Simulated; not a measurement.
Results of PBE-D3(BJ) (plane waves, PAW) for rhombohedral A7 As.

Settings: plane-wave cutoff 520 eV, 18×18×18 k mesh, Fermi–Dirac smearing 0.05 eV, scalar-relativistic PAW data made under PBE.

Energies at three volumes about the minimum:

| V (Å³/atom) | E − E_lowest (meV/atom) |
|---|---|
| 20.482 | 1.33 |
| 20.900 | 0.00 |
| 21.318 | 1.23 |

Question: Fit a parabola by hand: where is the minimum, and what is the bulk modulus?

Answer: Slopes: (0.00 − 1.33)/(20.900 − 20.482) = -3.182 and (1.23 − 0.00)/(21.318 − 20.900) = 2.943 meV/Å³. Curvature E″ = 2 × (2.943 − (-3.182))/(21.318 − 20.482) = 14.653 meV/Å⁶. From the middle of the first interval, the slope vanishes at V0 = 20.6910 − (-3.182)/14.653 = 20.908 Å³/atom. B = V0 E″ = 20.908 × 14.653 meV/Å³ × 0.1602 GPa per meV/Å³ = 49.1 GPa. The full Birch–Murnaghan fit to all volumes gives V0 = 20.897 Å³/atom and B0 = 48.8 GPa.

Shape and atoms are relaxed at each volume.

Measured, for comparison: bulk modulus 40.8 GPa (copied from a table, unchecked, extrapolated to 0 K and zero-point effects removed; as tabulated in Lejaeghere et al. (2013), arXiv:1204.2733). Computed (rounded) less measured: bulk modulus not scored (unchecked).

Note: the bulk modulus comes from volumes at which shape and atoms were relaxed.
